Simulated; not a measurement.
# AlS (doublet): correlated methods under varied settings at distance Al1–S2 = 2.032 Å

What do other methods and options give for AlS (doublet) at this geometry, and how long do they take?

Method: the settings change from run to run; program: unnamed code, Gaussian basis.

28 further runs of the same task are left out: 2 for a known fault of the program, 25 that didn't finish, 1 set aside as unsound or not needed.

## 1. The geometry

The geometry derives from a PBE0/def2-TZVP stationary point (not a proven minimum). One bond is set to the value named and the two fragments are kept rigid.

2 atoms, charge 0, spin multiplicity 2.

Atoms are counted from 1 here; the program's logs count them from 0.

Bond lengths: Al1–S2 2.032 Å.

## 2. CASSCF(1,5)/6-31G

in.yaml reads:

```yaml
crystal:
  periodic: [false, false, false]
  atoms:
    - {symbol: Al, position_ang: [0.000000, 0.000000, 0.000000]}
    - {symbol: S, position_ang: [0.000000, 0.000000, 2.031600]}
basis:
  gaussian: {orbitals: 6-31G, fitting: {mean_field: def2-universal-jkfit}}
magnetization: {spin_polarized: false, initial_magnetization: 1}
correlation: {active_space: {window: {electrons: 1, orbitals: 5}}}
```

Launch:

```
dft run in.yaml --threads 1 --pin off --events-out ev --progress --plain --max-ram 2393MiB
```

Output:

```text
Functional definition: HF
  name "HF"
  cite "Fock, Z. Phys. 61, 126 (1930) doi:10.1007/BF01340294"
  parent pbe
  exchange = exact_x
  correlation = 0
256 factors; integrals over basis functions are off by at most 4.9e-4 eV
mean field evaluation 1: about -17396.3276 eV, gradient 1.8e1 eV
mean field evaluation 2: about -17396.2939 eV, gradient 2.0e1 eV
mean field evaluation 4: about -17398.3242 eV, gradient 8.5e-1 eV
mean field evaluation 8: about -17398.3714 eV, gradient 4.7e-7 eV
mean field evaluation 16: about -17397.8893 eV, gradient 1.6e-1 eV
mean field -17398.37141565 eV, -639.3783564853 hartree, gradient 4.7e-7 eV, S^2 0.750000; 4 other end points of the search recorded, 0 dependent functions left out
reference -17398.37141565 eV, -639.3783564853 hartree; 15, 14 occupied and 11, 12 virtual orbitals, 256 factors
state -17398.37141565 eV, -639.3783564853 hartree
Total energy: -17398.37141565 eV, -639.3783564853 hartree
```

Wall time 0.66 s (1 thread of INTEL XEON PLATINUM 8581C at 2.10GHz, shared host).

From the report: 5 determinants; active occupations 1.00, 0.00, 0.00, 0.00, 0.00. With so small a space the active step adds no correlation: the energy is the mean field's.

## 3. CASCI(1,3)/cc-pVDZ

in.yaml reads:

```yaml
crystal:
  periodic: [false, false, false]
  atoms:
    - {symbol: Al, position_ang: [0.000000, 0.000000, 0.000000]}
    - {symbol: S, position_ang: [0.000000, 0.000000, 2.031600]}
basis:
  gaussian: {orbitals: cc-pVDZ}
magnetization: {spin_polarized: false, initial_magnetization: 1}
correlation: {active_space: {window: {electrons: 1, orbitals: 3}, fixed_orbitals: true}}
output: {forces: true}
```

Launched as before.

Output (excerpt; [...] marks lines left out):

```text
Functional definition: HF
  name "HF"
  cite "Fock, Z. Phys. 61, 126 (1930) doi:10.1007/BF01340294"
  parent pbe
[...]
374 factors; integrals over basis functions are off by at most 6.6e-4 eV
[...]
mean field -17400.36362065 eV, -639.4515686687 hartree, gradient 3.4e-6 eV, S^2 0.750000; 4 other end points of the search recorded, 0 dependent functions left out
reference -17400.36362065 eV, -639.4515686687 hartree; 15, 14 occupied and 21, 22 virtual orbitals, 374 factors
state -17400.36362065 eV, -639.4515686687 hartree
[...]
Total energy: -17400.36362065 eV, -639.4515686687 hartree
Atom 0 at     0.000000     0.000000     0.000000 Å, force    -0.000000     0.000000     0.180142 eV/Å
Atom 1 at     0.000000     0.000000     2.031600 Å, force    -0.000000    -0.000000    -0.180142 eV/Å
Dipole moment:    -0.000000    -0.000000    -1.046408 e Å
```

Wall time 0.42 s (1 thread of INTEL XEON PLATINUM 8581C at 2.10GHz, shared host).

From the report: 1 determinant; active occupations 1.00, 0.00, 0.00. With so small a space the active step adds no correlation: the energy is the mean field's.

## 4. CISDT/6-31G

in.yaml reads:

```yaml
crystal:
  periodic: [false, false, false]
  atoms:
    - {symbol: Al, position_ang: [0.000000, 0.000000, 0.000000]}
    - {symbol: S, position_ang: [0.000000, 0.000000, 2.031600]}
basis:
  gaussian: {orbitals: 6-31G}
magnetization: {spin_polarized: false, initial_magnetization: 1}
correlation: {active_space: {ras: {orbitals: [4, 1, 11], electrons: 9, max_holes: 3, max_particles: 3}, fixed_orbitals: true}}
accuracy: high
```

Same command.

Output:

```text
Functional definition: HF
  name "HF"
  cite "Fock, Z. Phys. 61, 126 (1930) doi:10.1007/BF01340294"
  parent pbe
  exchange = exact_x
  correlation = 0
518 factors; integrals over basis functions are off by at most 3.0e-9 eV
mean field evaluation 1: about -17396.3232 eV, gradient 1.8e1 eV
mean field evaluation 2: about -17396.3272 eV, gradient 1.8e1 eV
mean field evaluation 4: about -17398.2866 eV, gradient 9.7e-1 eV
mean field evaluation 8: about -17398.3714 eV, gradient 1.5e-1 eV
mean field evaluation 16: about -17397.8423 eV, gradient 1.9e0 eV
mean field -17398.37177348 eV, -639.3783696355 hartree, gradient 9.7e-8 eV, S^2 0.750000; 4 other end points of the search recorded, 0 dependent functions left out
reference -17398.37177348 eV, -639.3783696355 hartree; 15, 14 occupied and 11, 12 virtual orbitals, 518 factors
state -17401.01784218 eV, -639.4756108665 hartree
Total energy: -17401.01784218 eV, -639.4756108665 hartree
```

Run time: 1.4 s. Hardware: 1 thread of INTEL XEON PLATINUM 8581C at 2.10GHz, shared host.

From the report: 18,988 determinants.

## 5. CCSD on UHF/6-31G

in.yaml reads:

```yaml
crystal:
  periodic: [false, false, false]
  atoms:
    - {symbol: Al, position_ang: [0.000000, 0.000000, 0.000000]}
    - {symbol: S, position_ang: [0.000000, 0.000000, 2.031600]}
basis:
  gaussian: {orbitals: 6-31G}
magnetization: {spin_polarized: true, initial_magnetization: 1}
correlation: {method: ccsd, electrons: outside_noble_gas}
scf: {lower_state_search: light}
```

The command is unchanged.

Output (excerpt; [...] marks lines left out):

```text
Functional definition: HF
  name "HF"
  cite "Fock, Z. Phys. 61, 126 (1930) doi:10.1007/BF01340294"
  parent pbe
[...]
279 factors; integrals over basis functions are off by at most 1.1e-4 eV
[...]
mean field -17398.47277392 eV, -639.3820813331 hartree, gradient 8.3e-6 eV, S^2 0.771887; 9 other end points of the search recorded, 0 dependent functions left out
determinant -17398.47277392 eV, -639.3820813331 hartree, with singles and doubles -17401.00141708 eV, -639.4750072551 hartree
determinant -17397.90574673 eV, -639.3612434681 hartree, with singles and doubles -17399.96624657 eV, -639.4369654408 hartree
determinant -17395.83644018 eV, -639.2851978551 hartree, with singles and doubles -17397.23656450 eV, -639.3366514748 hartree
determinant -17394.97643236 eV, -639.2535931508 hartree, with singles and doubles -17396.91990298 eV, -639.3250143786 hartree
10 core orbitals not correlated: weight in the atoms' cores, before any rotation towards them, 1.000 or more for the frozen orbitals, at most 0.000 for the correlated occupied ones
reference -17398.47277392 eV, -639.3820813331 hartree; 5, 4 occupied and 11, 12 virtual orbitals, 279 factors
second order -2.19039350 eV of doubles, -0.00000000 eV of singles
cycle   1  -2.52888952 eV  change   -2.5e-4 eV  update   1.4e-3
[...]
cycle   9  -2.52928195 eV  change    9.5e-7 eV  update   2.6e-6
Total energy: -17401.00205587 eV, -639.4750307302 hartree
```

Run time: 0.87 s. Hardware: 1 thread of INTEL XEON PLATINUM 8581C at 2.10GHz, shared host.

From the report: ⟨S²⟩ of the determinant 0.772 (pure doublet: 0.75); correlation -2.5293 eV; T1 0.038; largest double amplitude 0.07.

## 6. CCSDT(Q)/B on ROHF/6-31G

in.yaml reads:

```yaml
crystal:
  periodic: [false, false, false]
  atoms:
    - {symbol: Al, position_ang: [0.000000, 0.000000, 0.000000]}
    - {symbol: S, position_ang: [0.000000, 0.000000, 2.031600]}
basis:
  gaussian: {orbitals: 6-31G}
magnetization: {spin_polarized: false, initial_magnetization: 1}
correlation: {method: ccsdt_q_b, electrons: valence}
accuracy: high
scf: {lower_state_search: off}
```

The command is unchanged.

Output (excerpt; [...] marks lines left out):

```text
Functional definition: HF
  name "HF"
  cite "Fock, Z. Phys. 61, 126 (1930) doi:10.1007/BF01340294"
  parent pbe
[...]
518 factors; integrals over basis functions are off by at most 3.0e-9 eV
[...]
mean field -17398.37177348 eV, -639.3783696355 hartree, gradient 9.7e-8 eV, S^2 0.750000; 0 other end points of the search recorded, 0 dependent functions left out
10 core orbitals not correlated: weight in the atoms' cores, before any rotation towards them, 1.000 or more for the frozen orbitals, at most 0.000 for the correlated occupied ones
reference -17398.37177348 eV, -639.3783696355 hartree; 5, 4 occupied and 11, 12 virtual orbitals, 518 factors
second order -2.26911706 eV of doubles, -0.04642484 eV of singles
cycle   1  -2.35004580 eV  change   -3.3e-2 eV  update   1.4e-1
[...]
cycle  30  -2.79432632 eV  change  -2.8e-10 eV  update  5.6e-10
perturbative correction 0.00916908 eV, 0.0003369573 hartree
Total energy: -17401.15693072 eV, -639.4807222763 hartree
Checks for a lower state left out: stability, starts, cluster_reference, orbital_swaps, neighbouring_geometries, increment
```

It took 3.2 s on 1 thread of INTEL XEON PLATINUM 8581C at 2.10GHz, shared host.

From the report: correlation -2.7852 eV; T1 0.041; largest double amplitude 0.08.

## 7. MRCISD+Q(relaxed)(7,7)/6-31G

in.yaml: that of step 6 with these lines changed.

```diff
@@ -8,4 +8,2 @@
 magnetization: {spin_polarized: false, initial_magnetization: 1}
-correlation: {method: ccsdt_q_b, electrons: valence}
-accuracy: high
-scf: {lower_state_search: off}
+correlation: {method: fic_mrcisd_q_relaxed, electrons: valence, active_space: {window: {electrons: 7, orbitals: 7}}}
```

Same command.

Output (excerpt; [...] marks lines left out):

```text
Functional definition: HF
  name "HF"
  cite "Fock, Z. Phys. 61, 126 (1930) doi:10.1007/BF01340294"
  parent pbe
[...]
279 factors; integrals over basis functions are off by at most 1.1e-4 eV
[...]
mean field -17398.37166245 eV, -639.3783655551 hartree, gradient 6.9e-6 eV, S^2 0.750000; 4 other end points of the search recorded, 0 dependent functions left out
reference -17398.37166245 eV, -639.3783655551 hartree; 15, 14 occupied and 11, 12 virtual orbitals, 279 factors
state -17400.17095564 eV, -639.4444883604 hartree
contracted CI cycle   1: correlation -0.00000000 eV, -0.0000000000 hartree, residual 6.31e0 eV
contracted CI cycle   2: correlation -0.90425337 eV, -0.0332306983 hartree, residual 1.37e0 eV
contracted CI cycle   3: correlation -0.95599886 eV, -0.0351323102 hartree, residual 5.28e-1 eV
contracted CI cycle   4: correlation -0.96220421 eV, -0.0353603523 hartree, residual 3.21e-1 eV
contracted CI cycle   5: correlation -0.96464961 eV, -0.0354502193 hartree, residual 1.67e-1 eV
contracted CI cycle   6: correlation -0.96548796 eV, -0.0354810281 hartree, residual 1.02e-1 eV
contracted CI cycle   7: correlation -0.96575791 eV, -0.0354909487 hartree, residual 4.40e-2 eV
contracted CI cycle   8: correlation -0.96581648 eV, -0.0354931010 hartree, residual 2.33e-2 eV
contracted CI cycle   9: correlation -0.96582899 eV, -0.0354935607 hartree, residual 1.27e-2 eV
contracted CI cycle  10: correlation -0.96583306 eV, -0.0354937105 hartree, residual 5.67e-3 eV
contracted CI cycle  11: correlation -0.96583388 eV, -0.0354937404 hartree, residual 2.64e-3 eV
contracted CI cycle  12: correlation -0.96583404 eV, -0.0354937464 hartree, residual 1.18e-3 eV
state -17400.17095564 eV, -639.4444883604 hartree; corrected -17401.16404031 eV, -639.4809835489 hartree
Total energy: -17401.16404031 eV, -639.4809835489 hartree
```

Run time: 1.8 s. Hardware: 1 thread of INTEL XEON PLATINUM 8581C at 2.10GHz, shared host.

From the report: 321 determinants; active occupations 1.95, 1.95, 1.95, 1.01, 0.06, 0.06, 0.03.

## 8. CASCI(1,3)/6-31G

in.yaml: that of step 7 with these lines changed.

```diff
@@ -8,2 +8,3 @@
 magnetization: {spin_polarized: false, initial_magnetization: 1}
-correlation: {method: fic_mrcisd_q_relaxed, electrons: valence, active_space: {window: {electrons: 7, orbitals: 7}}}
+correlation: {active_space: {window: {electrons: 1, orbitals: 3}, fixed_orbitals: true}}
+accuracy: high
```

Same command.

Output:

```text
Functional definition: HF
  name "HF"
  cite "Fock, Z. Phys. 61, 126 (1930) doi:10.1007/BF01340294"
  parent pbe
  exchange = exact_x
  correlation = 0
518 factors; integrals over basis functions are off by at most 3.0e-9 eV
mean field evaluation 1: about -17396.3232 eV, gradient 1.8e1 eV
mean field evaluation 2: about -17396.3272 eV, gradient 1.8e1 eV
mean field evaluation 4: about -17398.2866 eV, gradient 9.7e-1 eV
mean field evaluation 8: about -17398.3714 eV, gradient 1.5e-1 eV
mean field evaluation 16: about -17397.8423 eV, gradient 1.9e0 eV
mean field -17398.37177348 eV, -639.3783696355 hartree, gradient 9.7e-8 eV, S^2 0.750000; 4 other end points of the search recorded, 0 dependent functions left out
reference -17398.37177348 eV, -639.3783696355 hartree; 15, 14 occupied and 11, 12 virtual orbitals, 518 factors
state -17398.37177348 eV, -639.3783696355 hartree
Total energy: -17398.37177348 eV, -639.3783696355 hartree
```

Wall time 0.36 s (1 thread of INTEL XEON PLATINUM 8581C at 2.10GHz, shared host).

From the report: 1 determinant; active occupations 1.00, 0.00, 0.00. With so small a space the active step adds no correlation: the energy is the mean field's.

## 9. BCCD(T) on UHF/6-31G

in.yaml reads:

```yaml
crystal:
  periodic: [false, false, false]
  atoms:
    - {symbol: Al, position_ang: [0.000000, 0.000000, 0.000000]}
    - {symbol: S, position_ang: [0.000000, 0.000000, 2.031600]}
basis:
  gaussian: {orbitals: 6-31G, point_charges: [{charge: 1.00, position_ang: [3.214, 0.600, 0.435]}]}
magnetization: {spin_polarized: true, initial_magnetization: 1}
correlation: {method: bccd_t, electrons: all}
accuracy: high
scf: {lower_state_search: light}
```

Launched as before.

Output (excerpt; [...] marks lines left out):

```text
Functional definition: HF
  name "HF"
  cite "Fock, Z. Phys. 61, 126 (1930) doi:10.1007/BF01340294"
  parent pbe
[...]
518 factors; integrals over basis functions are off by at most 3.0e-9 eV
[...]
mean field -17398.58637530 eV, -639.3862561067 hartree, gradient 5.8e-8 eV, S^2 0.848118; 16 other end points of the search recorded, 0 dependent functions left out
determinant -17398.58637530 eV, -639.3862561067 hartree, with singles and doubles -17401.30496889 eV, -639.4861625785 hartree
determinant -17398.09160097 eV, -639.3680734855 hartree, with singles and doubles -17400.36392396 eV, -639.4515798151 hartree
determinant -17397.80783444 eV, -639.3576452581 hartree, with singles and doubles -17400.01349558 eV, -639.4387018098 hartree
determinant -17396.51638357 eV, -639.3101853139 hartree, with singles and doubles -17398.16356371 eV, -639.3707180674 hartree
determinant -17395.66202582 eV, -639.2787882456 hartree, with singles and doubles -17397.98997067 eV, -639.3643386408 hartree
determinant -17395.66090489 eV, -639.2787470523 hartree, with singles and doubles -17397.91339557 eV, -639.3615245578 hartree
determinant -17395.52818167 eV, -639.2738695640 hartree, with singles and doubles -17397.23756855 eV, -639.3366883732 hartree
determinant -17395.52604146 eV, -639.2737909126 hartree, with singles and doubles -17397.77386332 eV, -639.3563968423 hartree
reference -17398.58637530 eV, -639.3862561067 hartree; 15, 14 occupied and 11, 12 virtual orbitals, 518 factors
second order -2.18641582 eV of doubles, -0.00000000 eV of singles
cycle   1  -2.65954209 eV  change    5.9e-2 eV  update   3.6e-2
[...]
cycle  27  -2.66766164 eV  change    1.1e-9 eV  update   2.7e-9
perturbative correction -0.19093409 eV, -0.0070166983 hartree
Total energy: -17401.44497103 eV, -639.4913075623 hartree
```

It took 4.1 s on 1 thread of INTEL XEON PLATINUM 8581C at 2.10GHz, shared host.

From the report: ⟨S²⟩ of the determinant 0.848 (pure doublet: 0.75); correlation -2.8586 eV; largest double amplitude 0.07.

## 10. CISD/6-31G

in.yaml reads:

```yaml
crystal:
  periodic: [false, false, false]
  atoms:
    - {symbol: Al, position_ang: [0.000000, 0.000000, 0.000000]}
    - {symbol: S, position_ang: [0.000000, 0.000000, 2.031600]}
basis:
  gaussian: {orbitals: 6-31G}
magnetization: {spin_polarized: false, initial_magnetization: 1}
correlation: {active_space: {ras: {orbitals: [14, 1, 11], electrons: 29, max_holes: 2, max_particles: 2}, fixed_orbitals: true}}
```

Same command.

Output:

```text
Functional definition: HF
  name "HF"
  cite "Fock, Z. Phys. 61, 126 (1930) doi:10.1007/BF01340294"
  parent pbe
  exchange = exact_x
  correlation = 0
279 factors; integrals over basis functions are off by at most 1.1e-4 eV
mean field evaluation 1: about -17396.3221 eV, gradient 1.8e1 eV
mean field evaluation 2: about -17396.3258 eV, gradient 1.8e1 eV
mean field evaluation 4: about -17398.2861 eV, gradient 9.7e-1 eV
mean field evaluation 8: about -17398.3713 eV, gradient 1.6e-1 eV
mean field evaluation 16: about -17397.8897 eV, gradient 1.1e-1 eV
mean field -17398.37166245 eV, -639.3783655551 hartree, gradient 6.9e-6 eV, S^2 0.750000; 4 other end points of the search recorded, 0 dependent functions left out
reference -17398.37166245 eV, -639.3783655551 hartree; 15, 14 occupied and 11, 12 virtual orbitals, 279 factors
state -17401.02573460 eV, -639.4759009078 hartree
Total energy: -17401.02573460 eV, -639.4759009078 hartree
```

Run time: 3 s. Hardware: 1 thread of INTEL XEON PLATINUM 8581C at 2.10GHz, shared host.

From the report: 17,340 determinants.

## 11. The runs in one table


```csv
level,correlated,functions,energy (eV),from FCI (meV),time
"CASSCF(1,5)/6-31G",,26,-17398.3714,2792.7,0.66 s
"CASCI(1,3)/cc-pVDZ",,36,-17400.3636,,0.42 s
CISDT/6-31G,valence,26,-17401.0178,,1.4 s
CCSD on UHF/6-31G,outside noble gas,26,-17401.0021,162.1,0.87 s
CCSDT(Q)/B on ROHF/6-31G,valence,26,-17401.1569,7.2,3.2 s
"MRCISD+Q(relaxed)(7,7)/6-31G",valence,26,-17401.1640,,1.8 s
"CASCI(1,3)/6-31G",,26,-17398.3718,2792.4,0.36 s
BCCD(T) on UHF/6-31G (beside a point charge),all,26,-17401.4450,,4.1 s
CISD/6-31G,all,26,-17401.0257,,3 s
```

## 12. Results

| quantity | value |
| --- | --- |
| runs | 9 |
| quickest | CASCI(1,3)/6-31G, 0.36 s |
| slowest | BCCD(T) on UHF/6-31G (beside a point charge), 4.1 s |

What this shows: Total energies in different bases, with other cores or another treatment of relativity can't be set against each other. BCCD(T) on UHF/6-31G (beside a point charge) took 11 times as long as CASCI(1,3)/6-31G; the jobs differ in more than the method. Among the correlated runs with a miss given, it spans +7 to +162 meV. Hartree-Fock, CASSCF and CASCI lack dynamic correlation by design.

Hardware for the timed runs behind this: one thread of Intel Xeon Platinum 8581C. The machines were shared with other jobs. The program was a development build.
